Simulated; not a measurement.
# CHAl (singlet): correlated methods under varied settings at distance Al1–C2 = 4.119 Å

What do other methods and options give for CHAl (singlet) at this geometry, and how long do they take?

Computed with an electronic-structure code, Gaussian basis. Level: the settings change from run to run.

21 further runs of the same task are left out: 1 for a known fault of the program, 18 that didn't finish, 2 set aside as unsound or not needed.

## 1. What is computed

The geometry derives from a PBE0/def2-TZVP stationary point (not a proven minimum). One bond is set to the value named and the two fragments are kept rigid.

3 atoms, charge 0, spin multiplicity 1.

Atoms are counted from 1 here; the program's logs count them from 0.

Bond lengths: C2–H3 1.096 Å.

## 2. BCCD(T) on UHF/def2-SVPD

File in.yaml:

```yaml
crystal:
  periodic: [false, false, false]
  atoms:
    - {symbol: Al, position_ang: [0.000000, -0.001895, 3.013647]}
    - {symbol: C, position_ang: [0.000000, -0.354901, -1.090198]}
    - {symbol: H, position_ang: [0.000000, 0.356795, -1.923449]}
basis:
  gaussian: {orbitals: def2-SVPD}
magnetization: {spin_polarized: true, initial_magnetization: 0}
correlation: {method: bccd_t, electrons: outside_noble_gas}
```

On the command line:

```sh
> dft run in.yaml --threads 1 --pin off --events-out ev --progress --plain --max-ram 2393MiB
```

Log, shortened:

```text
Functional definition: HF
  name "HF"
  cite "Fock, Z. Phys. 61, 126 (1930) doi:10.1007/BF01340294"
  parent pbe
[...]
497 factors; integrals over basis functions are off by at most 2.3e-4 eV
[...]
mean field -7620.08156566 eV, -280.0328324612 hartree, gradient 6.4e-10 eV, S^2 1.372783; 53 other end points of the search recorded, 0 dependent functions left out
determinant -7620.08156566 eV, -280.0328324612 hartree, with singles and doubles -7624.18052386 eV, -280.1834663966 hartree
determinant -7620.06993554 eV, -280.0324050620 hartree, with singles and doubles -7624.15780556 eV, -280.1826315146 hartree
determinant -7620.06907029 eV, -280.0323732649 hartree, with singles and doubles -7624.15414601 eV, -280.1824970284 hartree
determinant -7620.06491850 eV, -280.0322206892 hartree, with singles and doubles -7624.15325873 eV, -280.1824644215 hartree
determinant -7620.05497950 eV, -280.0318554378 hartree, with singles and doubles -7624.13029460 eV, -280.1816205056 hartree
determinant -7620.04085508 eV, -280.0313363752 hartree, with singles and doubles -7624.13057515 eV, -280.1816308156 hartree
determinant -7619.98999275 eV, -280.0294672187 hartree, with singles and doubles -7624.07364114 eV, -280.1795385292 hartree
determinant -7619.96983982 eV, -280.0287266124 hartree, with singles and doubles -7624.22713067 eV, -280.1851791654 hartree
[...]
determinant -7620.05497950 eV, -280.0318554378 hartree, with singles and doubles -7624.16806092 eV, -280.1830083919 hartree
determinant -7620.04085508 eV, -280.0313363752 hartree, with singles and doubles -7624.16785518 eV, -280.1830008311 hartree
determinant -7619.98999275 eV, -280.0294672187 hartree, with singles and doubles -7624.10141886 eV, -280.1805593417 hartree
determinant -7619.96983982 eV, -280.0287266124 hartree, with singles and doubles -7624.20545599 eV, -280.1843826357 hartree
determinant -7619.96467000 eV, -280.0285366249 hartree, with singles and doubles -7624.20323694 eV, -280.1843010869 hartree
determinant -7619.94350546 eV, -280.0277588424 hartree, with singles and doubles -7624.17987887 eV, -280.1834426938 hartree
determinant -7619.91381020 eV, -280.0266675619 hartree, with singles and doubles -7624.09828030 eV, -280.1804440014 hartree
determinant -7619.83260301 eV, -280.0236832526 hartree, with singles and doubles -7624.11061771 eV, -280.1808973929 hartree
determinant -7619.82636332 eV, -280.0234539482 hartree, with singles and doubles -7624.10666372 eV, -280.1807520865 hartree
6 core orbitals not correlated: weight in the atoms' cores, before any rotation towards them, 1.000 or more for the frozen orbitals, at most 0.000 for the correlated occupied ones
reference -7620.08156566 eV, -280.0328324612 hartree; 4, 4 occupied and 42, 42 virtual orbitals, 497 factors
second order -2.92549939 eV of doubles, -0.00000000 eV of singles
cycle   1  -4.18228643 eV  change   -5.6e-2 eV  update   2.5e-2
[...]
cycle  33  -4.13125300 eV  change    7.1e-6 eV  update   9.8e-6
perturbative correction -0.09999297 eV, -0.0036746740 hartree
Total energy: -7624.31281163 eV, -280.1883278826 hartree
```

It took 88 s on 1 thread of Arm Neoverse N1, shared host.

From the report: ⟨S²⟩ of the determinant 1.373 (pure singlet: 0.00); correlation -4.2312 eV; largest double amplitude 0.10. The determinant is far from a pure spin state, so its energy mixes those of several spin states (harmless only where they are near-degenerate, as at dissociation).

## 3. BCCD(T)/def2-SVP

File in.yaml:

```yaml
crystal:
  periodic: [false, false, false]
  atoms:
    - {symbol: Al, position_ang: [0.000000, -0.001895, 3.013647]}
    - {symbol: C, position_ang: [0.000000, -0.354901, -1.090198]}
    - {symbol: H, position_ang: [0.000000, 0.356795, -1.923449]}
basis:
  gaussian: {orbitals: def2-SVP}
magnetization: {spin_polarized: false}
hamiltonian: {xc: {name: PBE0}}
correlation: {method: bccd_t, electrons: valence}
scf: {lower_state_search: full}
output: {forces: true}
```

Same command.

Log, shortened:

```text
Functional definition: PBE0
  name "PBE0"
  cite "Adamo & Barone, J. Chem. Phys. 110, 6158 (1999) doi:10.1063/1.478522"
  cite "Perdew, Burke & Ernzerhof, Phys. Rev. Lett. 77, 3865 (1996) doi:10.1103/PhysRevLett.77.3865"
  parent pbe
[...]
357 factors; integrals over basis functions are off by at most 4.3e-4 eV
[...]
mean field -7633.58049202 eV, -280.5289088550 hartree, gradient 2.8e-6 eV, S^2 0.000000; 6 other end points of the search recorded, 0 dependent functions left out; unrestricted orbitals would lower it
[...]
unrestricted determinant -7619.98026944 eV, -280.0291098939 hartree, S^2 1.3538
6 core orbitals not correlated: weight in the atoms' cores, before any rotation towards them, 1.000 or more for the frozen orbitals, at most 0.000 for the correlated occupied ones
reference -7616.97082058 eV, -279.9185146882 hartree; 4, 4 occupied and 27, 27 virtual orbitals, 357 factors
second order -5.14167527 eV of doubles, -0.20956875 eV of singles
cycle   1  -5.16682782 eV  change   -9.2e-1 eV  update   1.3e-1
[...]
cycle  44  -6.37744847 eV  change   -2.7e-8 eV  update   9.9e-8
perturbative correction -0.56566135 eV, -0.0207876713 hartree
WARN: these amplitudes may be one of several solutions (largest doubles amplitude 0.58, level shift 3.87 eV)
[...]
Total energy: -7623.91393040 eV, -280.1736692679 hartree
Atom 0 at     0.000000    -0.001895     3.013647 Å, force     0.000000    -0.014417     0.052209 eV/Å
Atom 1 at     0.000000    -0.354901    -1.090198 Å, force     0.000000    -0.663156     0.850117 eV/Å
Atom 2 at     0.000000     0.356795    -1.923449 Å, force     0.000000     0.677573    -0.902326 eV/Å
Dipole moment:    -0.000000     0.176561    -0.462110 e Å
```

It took 4.8 s on 1 thread of Arm Neoverse N1, shared host.

From the report: correlation -6.9431 eV; largest double amplitude 0.58. The report flags that the cluster equations may have other roots.

## 4. CCSDT(Q)/B on UHF/6-31G

File in.yaml:

```yaml
crystal:
  periodic: [false, false, false]
  atoms:
    - {symbol: Al, position_ang: [0.000000, -0.001895, 3.013647]}
    - {symbol: C, position_ang: [0.000000, -0.354901, -1.090198]}
    - {symbol: H, position_ang: [0.000000, 0.356795, -1.923449]}
basis:
  gaussian: {orbitals: 6-31G}
magnetization: {spin_polarized: true, initial_magnetization: 0}
correlation: {method: ccsdt_q_b, electrons: outside_noble_gas}
accuracy: high
```

The command is unchanged.

Log, shortened:

```text
Functional definition: HF
  name "HF"
  cite "Fock, Z. Phys. 61, 126 (1930) doi:10.1007/BF01340294"
  parent pbe
[...]
503 factors; integrals over basis functions are off by at most 3.5e-9 eV
[...]
mean field -7622.20736923 eV, -280.1109543014 hartree, gradient 8.8e-9 eV, S^2 1.304924; 59 other end points of the search recorded, 0 dependent functions left out
determinant -7622.20736923 eV, -280.1109543014 hartree, with singles and doubles -7624.65861436 eV, -280.2010358986 hartree
determinant -7622.20308405 eV, -280.1107968240 hartree, with singles and doubles -7624.64381549 eV, -280.2004920501 hartree
determinant -7622.20236049 eV, -280.1107702338 hartree, with singles and doubles -7624.64188982 eV, -280.2004212831 hartree
determinant -7622.19820822 eV, -280.1106176404 hartree, with singles and doubles -7624.63711865 eV, -280.2002459458 hartree
[...]
determinant -7622.13093581 eV, -280.1081454251 hartree, with singles and doubles -7624.67659777 eV, -280.2016967767 hartree
determinant -7619.51344088 eV, -280.0119542606 hartree, with singles and doubles -7624.13024865 eV, -280.1816188169 hartree
determinant -7618.83913688 eV, -279.9871740458 hartree, with singles and doubles -7623.62073564 eV, -280.1628945591 hartree
6 core orbitals not correlated: weight in the atoms' cores, before any rotation towards them, 1.000 or more for the frozen orbitals, at most 0.000 for the correlated occupied ones
reference -7622.20736923 eV, -280.1109543014 hartree; 4, 4 occupied and 14, 14 virtual orbitals, 503 factors
second order -1.56765498 eV of doubles, -0.00000000 eV of singles
cycle   1  -2.04053218 eV  change   -4.7e-1 eV  update   7.4e-2
[...]
the amplitudes didn't converge, or were refused; trying again from the screening CCSD amplitudes
[...]
cycle 265  -2.53935669 eV  change  -1.5e-10 eV  update  2.2e-10
perturbative correction -0.01957802 eV, -0.0007194789 hartree
Total energy: -7624.76630394 eV, -280.2049934175 hartree
```

Run time: 50 s. Hardware: 1 thread of Arm Neoverse N1, shared host.

From the report: ⟨S²⟩ of the determinant 1.305 (pure singlet: 0.00); correlation -2.5589 eV; T1 0.084; largest double amplitude 0.25. The determinant is far from a pure spin state, so its energy mixes those of several spin states (harmless only where they are near-degenerate, as at dissociation).

## 5. CCSDTQ on RHF/6-31G

in.yaml, as its differences from that of step 4:

```diff
@@ -8,4 +8,4 @@
   gaussian: {orbitals: 6-31G}
-magnetization: {spin_polarized: true, initial_magnetization: 0}
-correlation: {method: ccsdt_q_b, electrons: outside_noble_gas}
-accuracy: high
+magnetization: {spin_polarized: false}
+correlation: {method: ccsdtq, electrons: valence}
+output: {forces: true}
```

Same command.

Log, shortened:

```text
Functional definition: HF
  name "HF"
  cite "Fock, Z. Phys. 61, 126 (1930) doi:10.1007/BF01340294"
  parent pbe
[...]
490 factors; integrals over basis functions are off by at most 4.4e-8 eV
[...]
mean field -7619.51344086 eV, -280.0119542600 hartree, gradient 3.7e-6 eV, S^2 0.000000; 13 other end points of the search recorded, 0 dependent functions left out; unrestricted orbitals would lower it
[...]
determinant -7619.51344086 eV, -280.0119542600 hartree, with singles and doubles -7624.13024884 eV, -280.1816188237 hartree
determinant -7618.83913687 eV, -279.9871740453 hartree, with singles and doubles -7623.62073990 eV, -280.1628947155 hartree
determinant -7618.22718187 eV, -279.9646851140 hartree, with singles and doubles -7623.09738800 eV, -280.1436618880 hartree
determinant -7617.99983241 eV, -279.9563301752 hartree, with singles and doubles -7621.34169702 eV, -280.0791414345 hartree
[...]
unrestricted determinant -7622.20736921 eV, -280.1109543007 hartree, S^2 1.3049
6 core orbitals not correlated: weight in the atoms' cores, before any rotation towards them, 1.000 or more for the frozen orbitals, at most 0.000 for the correlated occupied ones
reference -7619.51344086 eV, -280.0119542600 hartree; 4, 4 occupied and 14, 14 virtual orbitals, 490 factors
second order -3.34011059 eV of doubles, -0.00000000 eV of singles
cycle   1  -3.67454585 eV  change   -8.1e-1 eV  update   1.7e-1
[...]
cycle  96  -5.20685381 eV  change    9.0e-8 eV  update   1.7e-7
WARN: these amplitudes may be one of several solutions (largest doubles amplitude 1.15, level shift 2.07 eV)
[...]
Total energy: -7624.72029467 eV, -280.2033026082 hartree
Atom 0 at     0.000000    -0.001895     3.013647 Å, force    -0.000000    -0.004592    -0.155496 eV/Å
Atom 1 at     0.000000    -0.354901    -1.090198 Å, force    -0.000000    -0.972298     1.248588 eV/Å
Atom 2 at     0.000000     0.356795    -1.923449 Å, force     0.000000     0.976890    -1.093092 eV/Å
Dipole moment:     0.000000     0.188784    -0.276575 e Å
```

Run time: 3.8 min. Hardware: 1 thread of Arm Neoverse N1, shared host; peak memory 0.26 GiB.

From the report: correlation -5.2069 eV; T1 0.291; largest double amplitude 1.15. The report flags that the cluster equations may have other roots.

## 6. The runs in one table

Where basis and cores are those of an earlier FCI/6-31G run (-7624.7210 eV), and the state is the same kind, the miss against it is given. † marks a result that the program doubts.

```tsv
level	correlated	functions	energy (eV)	from FCI (meV)	time
BCCD(T) on UHF/def2-SVPD	outside noble gas	52	-7624.3128		88 s
BCCD(T)/def2-SVP (on PBE0 orbitals) †	valence	37	-7623.9139		4.8 s
CCSDT(Q)/B on UHF/6-31G	outside noble gas	24	-7624.7663	-45.3	50 s
CCSDTQ on RHF/6-31G †	valence	24	-7624.7203	0.7	3.8 min
```

## 7. What came out

| quantity | value |
| --- | --- |
| runs | 4 |
| quickest | BCCD(T)/def2-SVP (on PBE0 orbitals) †, 4.8 s |
| slowest | CCSDTQ on RHF/6-31G †, 3.8 min |

What this shows: Total energies in different bases, with other cores or another treatment of relativity can't be set against each other. CCSDTQ on RHF/6-31G † took 48 times as long as BCCD(T)/def2-SVP (on PBE0 orbitals) †; the jobs differ in more than the method. Among the correlated runs with a miss given, it spans -45 to +1 meV.
